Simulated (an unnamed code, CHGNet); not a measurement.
# Zinc-blende InSb: properties by level of theory

Reference values: lattice constant a 6.468 Å (measured, static lattice: zero-point anharmonic expansion removed; as tabulated in Mejia-Rodriguez and Trickey (2018), arXiv:1807.09216); formation enthalpy -0.16 eV/atom (measured, 298 K, not corrected to a static lattice; as tabulated in Zhang et al. (2018), doi:10.1038/s41524-018-0065-z).

| level (code) | equilibrium lattice constant a (Å) | enthalpy of formation (eV/atom) |
|---|---|---|
| CHGNet 0.3.0 (CHGNet) | 6.644 | -0.182 |
| PBE-D3(BJ) (unnamed code) | ___ | ___ |
| rVV10 (unnamed code) | ___ | -0.084 |
| r²SCAN-D4 (unnamed code) | ___ | ___ |

Q: What belongs in the gaps?

A: 
- PBE-D3(BJ) (unnamed code), equilibrium lattice constant a (Å): 6.545
- PBE-D3(BJ) (unnamed code), enthalpy of formation (eV/atom): -0.043
- rVV10 (unnamed code), equilibrium lattice constant a (Å): 6.655
- r²SCAN-D4 (unnamed code), equilibrium lattice constant a (Å): 6.532
- r²SCAN-D4 (unnamed code), enthalpy of formation (eV/atom): -0.225

Differences from the reference values (errors of the level alone only where the reference is corrected to a static lattice):

| level | lattice constant a (%) | formation enthalpy (eV/atom) |
|---|---|---|
| CHGNet 0.3.0 | +2.72 | -0.022 |
| PBE-D3(BJ) | +1.19 | +0.117 |
| rVV10 | +2.89 | +0.076 |
| r²SCAN-D4 | +0.99 | -0.065 |

Nearest: lattice constant a, r²SCAN-D4; formation enthalpy, CHGNet 0.3.0, then r²SCAN-D4.

Machine-learned potentials (CHGNet 0.3.0) are trained on DFT data, which may include these solids.

Caveats: the energies of CHGNet 0.3.0 hold corrections fitted to measured formation enthalpies (CHGNet 0.3.0). The unnamed code's density-functional and Hartree–Fock values are scalar-relativistic unless marked +SOC, with PAW data made under PBE.

Differences are worked out from the printed values.

Computed values are for the static lattice.
